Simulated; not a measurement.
# AlSiH (triplet): correlated methods under varied settings at distance Al2–H3 = 1.599 Å

Aim: run AlSiH (triplet) at one geometry under a spread of methods and options, and see what each costs and gives.

Computed with an electronic-structure code, Gaussian basis. Level: the settings change from run to run.

22 further runs of the same task are left out: 3 for a mislabelled method, 1 for a known fault of the program, 13 that didn't finish, 5 set aside as unsound or not needed.

## Step 1: The system

The geometry derives from a PBE0/def2-TZVP stationary point (not a proven minimum). One bond is set to the value named and the two fragments are kept rigid.

3 atoms, charge 0, spin multiplicity 3.

Atoms are counted from 1 here; the program's logs count them from 0.

Bond lengths: Si1–Al2 2.333 Å, Al2–H3 1.599 Å. Angles: Si1–Al2–H3 180.0°.

As a file:

```csv
atom,x (Å),y (Å),z (Å)
Si1,0.00000,0.00000,2.08860
Al2,0.00000,0.00000,-0.24487
H3,0.00000,0.00000,-1.84373
```

## Step 2: MP2 on ROHF/6-31G

in.yaml

```yaml
crystal:
  periodic: [false, false, false]
  atoms:
    - {symbol: Si, position_ang: [0.000000, 0.000000, 2.088600]}
    - {symbol: Al, position_ang: [0.000000, 0.000000, -0.244867]}
    - {symbol: H, position_ang: [0.000000, 0.000000, -1.843733]}
basis:
  gaussian: {orbitals: 6-31G}
magnetization: {spin_polarized: false, initial_magnetization: 2}
correlation: {method: mp2, electrons: all}
output: {forces: true}
```

Run with:

```bash
$ dft run in.yaml --threads 1 --pin off --events-out ev --progress --plain --max-ram 2393MiB
```

Log:

```text
Functional definition: HF
  name "HF"
  cite "Fock, Z. Phys. 61, 126 (1930) doi:10.1007/BF01340294"
  parent pbe
  exchange = exact_x
  correlation = 0
310 factors; integrals over basis functions are off by at most 1.4e-4 eV
mean field evaluation 1: about -14456.6604 eV, gradient 6.5e0 eV
mean field evaluation 2: about -14456.6631 eV, gradient 6.5e0 eV
mean field evaluation 4: about -14456.9926 eV, gradient 7.1e-1 eV
mean field evaluation 8: about -14456.9960 eV, gradient 6.9e-4 eV
mean field evaluation 16: about -14456.7618 eV, gradient 1.8e0 eV
mean field -14456.99600605 eV, -531.2848039183 hartree, gradient 2.3e-6 eV, S^2 2.000000; 2 other end points of the search recorded, 0 dependent functions left out
mean field evaluation 32: about -14455.8267 eV, gradient 8.9e-2 eV
reference -14456.99600605 eV, -531.2848039183 hartree; 15, 13 occupied and 13, 15 virtual orbitals, 310 factors
second order -1.86452863 eV of doubles, -0.02736698 eV of singles
the calculation of the forces begins
Total energy: -14458.88790166 eV, -531.3543297997 hartree
Atom 0 at     0.000000     0.000000     2.088600 Å, force    -0.000000     0.000000     1.033522 eV/Å
Atom 1 at     0.000000     0.000000    -0.244867 Å, force     0.000000    -0.000000    -0.745233 eV/Å
Atom 2 at     0.000000     0.000000    -1.843733 Å, force    -0.000000    -0.000000    -0.288289 eV/Å
Dipole moment:    -0.000000    -0.000000    -0.420444 e Å
```

It took 0.51 s on 1 thread of Arm Neoverse V1, shared host.

## Step 3: MRCISD+Q(4,6)/6-31G

Changes to in.yaml since step 2:

```diff
@@ -9,3 +9,2 @@
 magnetization: {spin_polarized: false, initial_magnetization: 2}
-correlation: {method: mp2, electrons: all}
-output: {forces: true}
+correlation: {method: fic_mrcisd_q, electrons: valence, active_space: {window: {electrons: 4, orbitals: 6}}}
```

Launched as before.

Log:

```text
Functional definition: HF
  name "HF"
  cite "Fock, Z. Phys. 61, 126 (1930) doi:10.1007/BF01340294"
  parent pbe
  exchange = exact_x
  correlation = 0
310 factors; integrals over basis functions are off by at most 1.4e-4 eV
mean field evaluation 1: about -14456.6604 eV, gradient 6.5e0 eV
mean field evaluation 2: about -14456.6631 eV, gradient 6.5e0 eV
mean field evaluation 4: about -14456.9926 eV, gradient 7.1e-1 eV
mean field evaluation 8: about -14456.9960 eV, gradient 6.9e-4 eV
mean field evaluation 16: about -14456.7618 eV, gradient 1.8e0 eV
mean field -14456.99600605 eV, -531.2848039183 hartree, gradient 2.3e-6 eV, S^2 2.000000; 2 other end points of the search recorded, 0 dependent functions left out
reference -14456.99600605 eV, -531.2848039183 hartree; 15, 13 occupied and 13, 15 virtual orbitals, 310 factors
state -14457.84196147 eV, -531.3158922069 hartree
contracted CI cycle   1: correlation 0.00000000 eV, 0.0000000000 hartree, residual 6.88e0 eV
contracted CI cycle   2: correlation -1.36466462 eV, -0.0501504998 hartree, residual 1.65e0 eV
contracted CI cycle   3: correlation -1.45971862 eV, -0.0536436697 hartree, residual 6.12e-1 eV
contracted CI cycle   4: correlation -1.47105070 eV, -0.0540601161 hartree, residual 2.05e-1 eV
contracted CI cycle   5: correlation -1.47251127 eV, -0.0541137911 hartree, residual 7.40e-2 eV
contracted CI cycle   6: correlation -1.47270492 eV, -0.0541209075 hartree, residual 2.79e-2 eV
contracted CI cycle   7: correlation -1.47273124 eV, -0.0541218748 hartree, residual 1.05e-2 eV
contracted CI cycle   8: correlation -1.47273462 eV, -0.0541219991 hartree, residual 3.39e-3 eV
contracted CI cycle   9: correlation -1.47273498 eV, -0.0541220121 hartree, residual 1.05e-3 eV
state -14457.84196147 eV, -531.3158922069 hartree; corrected -14459.40041324 eV, -531.3731642528 hartree
Total energy: -14459.40041324 eV, -531.3731642528 hartree
```

It took 1 s on 1 thread of Arm Neoverse V1, shared host.

From the report: 56 determinants; active occupations 1.94, 0.98, 0.98, 0.04, 0.03, 0.03.

## Step 4: HF/def2-SVPD

in.yaml

```yaml
crystal:
  periodic: [false, false, false]
  atoms:
    - {symbol: Si, position_ang: [0.000000, 0.000000, 2.088600]}
    - {symbol: Al, position_ang: [0.000000, 0.000000, -0.244867]}
    - {symbol: H, position_ang: [0.000000, 0.000000, -1.843733]}
basis:
  gaussian: {orbitals: def2-SVPD, fitting: {mean_field: def2-universal-jkfit}}
magnetization: {spin_polarized: false, initial_magnetization: 2}
hamiltonian: {xc: hf}
output: {orbitals: {seedname: orbitals}}
```

The command is unchanged.

Log:

```text
Functional definition: HF
  name "HF"
  cite "Fock, Z. Phys. 61, 126 (1930) doi:10.1007/BF01340294"
  parent pbe
  exchange = exact_x
  correlation = 0
274 factors; integrals over basis functions are off by at most 3.8e-1 eV
mean field evaluation 1: about -14453.5441 eV, gradient 7.2e0 eV
mean field evaluation 2: about -14453.9755 eV, gradient 2.5e0 eV
mean field evaluation 4: about -14454.0334 eV, gradient 2.8e-1 eV
mean field evaluation 8: about -14407.6100 eV, gradient 1.6e2 eV
mean field -14454.03476718 eV, -531.1759803973 hartree, gradient 9.5e-6 eV, S^2 2.000000; 0 other end points of the search recorded, 0 dependent functions left out
reference -14454.03476718 eV, -531.1759803973 hartree; 15, 13 occupied and 41, 43 virtual orbitals, 274 factors
Total energy: -14454.03476718 eV, -531.1759803973 hartree
```

It took 0.24 s on 1 thread of Arm Neoverse V1, shared host.

## Step 5: CCSD on ROHF/6-31G

in.yaml

```yaml
crystal:
  periodic: [false, false, false]
  atoms:
    - {symbol: Si, position_ang: [0.000000, 0.000000, 2.088600]}
    - {symbol: Al, position_ang: [0.000000, 0.000000, -0.244867]}
    - {symbol: H, position_ang: [0.000000, 0.000000, -1.843733]}
basis:
  gaussian: {orbitals: 6-31G, point_charges: [{charge: -0.50, position_ang: [4.559, -0.185, -0.442]}]}
magnetization: {spin_polarized: false, initial_magnetization: 2}
correlation: {method: ccsd, electrons: all, diis_vectors: 12}
accuracy: high
scf: {lower_state_search: off}
```

Launched as before.

Log:

```text
Functional definition: HF
  name "HF"
  cite "Fock, Z. Phys. 61, 126 (1930) doi:10.1007/BF01340294"
  parent pbe
  exchange = exact_x
  correlation = 0
these checks for a lower state are left out or cut short: stability, starts, cluster_reference, orbital_swaps, neighbouring_geometries, increment
569 factors; integrals over basis functions are off by at most 3.3e-9 eV
mean field evaluation 1: about -14456.7697 eV, gradient 6.8e0 eV
mean field evaluation 2: about -14456.7729 eV, gradient 6.8e0 eV
mean field evaluation 4: about -14457.1181 eV, gradient 1.0e0 eV
mean field evaluation 8: about -14457.1249 eV, gradient 7.0e-4 eV
mean field -14457.12490138 eV, -531.2895407346 hartree, gradient 3.5e-8 eV, S^2 2.000000; 0 other end points of the search recorded, 0 dependent functions left out
reference -14457.12490138 eV, -531.2895407346 hartree; 15, 13 occupied and 13, 15 virtual orbitals, 569 factors
second order -1.83970920 eV of doubles, -0.02799254 eV of singles
cycle   1  -2.22108964 eV  change   -3.5e-1 eV  update   7.8e-2
cycle   2  -2.42469180 eV  change   -2.0e-1 eV  update   3.7e-2
cycle   3  -2.44969534 eV  change   -2.5e-2 eV  update   1.5e-2
cycle   4  -2.44724123 eV  change    2.5e-3 eV  update   6.4e-3
cycle   5  -2.44806561 eV  change   -8.2e-4 eV  update   2.3e-3
cycle   6  -2.44757904 eV  change    4.9e-4 eV  update   8.2e-4
cycle   7  -2.44772198 eV  change   -1.4e-4 eV  update   3.1e-4
cycle   8  -2.44782902 eV  change   -1.1e-4 eV  update   1.5e-4
cycle   9  -2.44774411 eV  change    8.5e-5 eV  update   9.7e-5
cycle  10  -2.44774394 eV  change    1.8e-7 eV  update   6.3e-5
cycle  11  -2.44777927 eV  change   -3.5e-5 eV  update   3.3e-5
cycle  12  -2.44775929 eV  change    2.0e-5 eV  update   1.2e-5
cycle  13  -2.44776507 eV  change   -5.8e-6 eV  update   4.8e-6
cycle  14  -2.44776586 eV  change   -7.9e-7 eV  update   2.0e-6
cycle  15  -2.44776600 eV  change   -1.4e-7 eV  update   9.0e-7
cycle  16  -2.44776556 eV  change    4.4e-7 eV  update   4.3e-7
cycle  17  -2.44776567 eV  change   -1.1e-7 eV  update   2.0e-7
cycle  18  -2.44776572 eV  change   -4.5e-8 eV  update   8.4e-8
cycle  19  -2.44776572 eV  change    2.7e-9 eV  update   4.0e-8
cycle  20  -2.44776572 eV  change   3.0e-10 eV  update   2.3e-8
cycle  21  -2.44776541 eV  change    3.1e-7 eV  update   8.9e-8
cycle  22  -2.44776533 eV  change    7.7e-8 eV  update   3.1e-8
cycle  23  -2.44776533 eV  change   -1.1e-9 eV  update   1.2e-8
cycle  24  -2.44776533 eV  change   1.2e-10 eV  update   5.2e-9
cycle  25  -2.44776533 eV  change   2.7e-10 eV  update   2.4e-9
Total energy: -14459.57266671 eV, -531.3794944513 hartree
Checks for a lower state left out: stability, starts, cluster_reference, orbital_swaps, neighbouring_geometries, increment
```

Wall time 1.7 s (1 thread of Arm Neoverse V1, shared host).

From the report: correlation -2.4478 eV; T1 0.018; largest double amplitude 0.08.

## Step 6: CCSDT/6-31G

in.yaml

```yaml
crystal:
  periodic: [false, false, false]
  atoms:
    - {symbol: Si, position_ang: [0.000000, 0.000000, 2.088600]}
    - {symbol: Al, position_ang: [0.000000, 0.000000, -0.244867]}
    - {symbol: H, position_ang: [0.000000, 0.000000, -1.843733]}
basis:
  gaussian: {orbitals: 6-31G, fitting: {mean_field: def2-universal-jkfit}}
magnetization: {spin_polarized: false, initial_magnetization: 2}
hamiltonian: {xc: {name: B3LYP}}
correlation: {method: ccsdt, electrons: outside_noble_gas}
```

The command is unchanged.

Log:

```text
Functional definition: B3LYP
  name "B3LYP"
  cite "Stephens, Devlin, Chabalowski & Frisch, J. Phys. Chem. 98, 11623 (1994) doi:10.1021/j100096a001"
  cite "Becke, Phys. Rev. A 38, 3098 (1988) doi:10.1103/PhysRevA.38.3098"
  cite "Lee, Yang & Parr, Phys. Rev. B 37, 785 (1988) doi:10.1103/PhysRevB.37.785"
  cite "Vosko, Wilk & Nusair, Can. J. Phys. 58, 1200 (1980) doi:10.1139/p80-159"
  parameter a0 = 0.2
  parameter ax = 0.72
  parameter ac = 0.81
  exchange = (1 - a0 - ax)*slater_x + ax*b88_x + a0*exact_x
  correlation = (1 - ac)*vwn_rpa_c + ac*lyp_c
274 factors; integrals over basis functions are off by at most 9.1e-2 eV
mean field evaluation 1: about -14487.0787 eV, gradient 8.9e0 eV
mean field evaluation 2: about -14487.0782 eV, gradient 8.9e0 eV
mean field evaluation 4: about -14487.4052 eV, gradient 4.0e0 eV
mean field evaluation 8: about -14487.5367 eV, gradient 4.1e-2 eV
mean field -14487.53668630 eV, -532.4071532163 hartree, gradient 3.4e-6 eV, S^2 2.000000; 0 other end points of the search recorded, 0 dependent functions left out
mean field evaluation 16: about -14456.6365 eV, gradient 5.3e0 eV
10 core orbitals not correlated: weight in the atoms' cores, before any rotation towards them, 1.000 or more for the frozen orbitals, at most 0.000 for the correlated occupied ones
reference -14456.71790432 eV, -531.2745838684 hartree; 5, 3 occupied and 13, 15 virtual orbitals, 274 factors
second order -1.84463175 eV of doubles, -0.17374008 eV of singles
cycle   1  -2.31006315 eV  change   -3.0e-1 eV  update   7.6e-2
cycle   2  -2.49025753 eV  change   -1.8e-1 eV  update   3.5e-2
cycle   3  -2.58670529 eV  change   -9.6e-2 eV  update   1.9e-2
cycle   4  -2.59225307 eV  change   -5.5e-3 eV  update   6.5e-3
cycle   5  -2.59354225 eV  change   -1.3e-3 eV  update   2.8e-3
cycle   6  -2.59333289 eV  change    2.1e-4 eV  update   1.2e-3
cycle   7  -2.59311826 eV  change    2.1e-4 eV  update   4.0e-4
cycle   8  -2.59325891 eV  change   -1.4e-4 eV  update   1.9e-4
cycle   9  -2.59331528 eV  change   -5.6e-5 eV  update   8.5e-5
cycle  10  -2.59328137 eV  change    3.4e-5 eV  update   4.5e-5
cycle  11  -2.59328769 eV  change   -6.3e-6 eV  update   2.5e-5
cycle  12  -2.59328779 eV  change   -1.0e-7 eV  update   1.4e-5
cycle  13  -2.59329463 eV  change   -6.8e-6 eV  update   6.6e-6
cycle  14  -2.59329380 eV  change    8.4e-7 eV  update   3.3e-6
cycle  15  -2.59329288 eV  change    9.2e-7 eV  update   1.7e-6
cycle  16  -2.59329175 eV  change    1.1e-6 eV  update   7.7e-7
cycle  17  -2.59329160 eV  change    1.5e-7 eV  update   3.8e-7
Total energy: -14459.31119592 eV, -531.3698855769 hartree
```

It took 1.7 s on 1 thread of Arm Neoverse V1, shared host.

From the report: correlation -2.5933 eV; T1 0.021; largest double amplitude 0.09. The orbitals are Kohn-Sham ones, so correlation energy and T1 don't compare with those on Hartree-Fock orbitals.

[end of part 1 of 2]
